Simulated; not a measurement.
Cu3Au (Cu3Au type, space group No. 221), plane-wave PAW LDA, all energies at zero smearing, with the estimated change up to a 700 eV cutoff added, with one set of potentials and settings (totals compare only within such a set). Cell of 4 atoms (3 Cu, 1 Au): -32532.294 eV.

| element | reference phase | E (eV/atom) |
|---|---|---|
| Cu | Fm-3m, 1 atoms in the cell | -6555.7242 |
| Au | Fm-3m, 1 atoms in the cell | -12864.9550 |

Formation energy per atom, worked out: (-32532.294 − 3×(-6555.7242) − 1×(-12864.9550))/4 = -0.041 eV/atom (-4 kJ per mol of atoms), at 0 K, without zero-point energy or fitted corrections.

Measured, for comparison: ΔH_f (eV/atom) -0.07 [room temperature; 320 K; as given in Niraj K. Nepal, Santosh Adhikari, Jefferson E. Bates et al., Physical review. B. (2019), arXiv:1905.09348] against -0.04. The calculation is for a static lattice.

Space group Pm-3m (Cu3Au type). Symmetry was held in the LDA relaxation; of distortions, only those at the zone centre were tested. The run is not spin-polarised. The references are the lowest solids computed at this level, not always the standard phases. Spin–orbit coupling is left out wherever it is not named.

Potentials: the later of the program's two PAW sets.
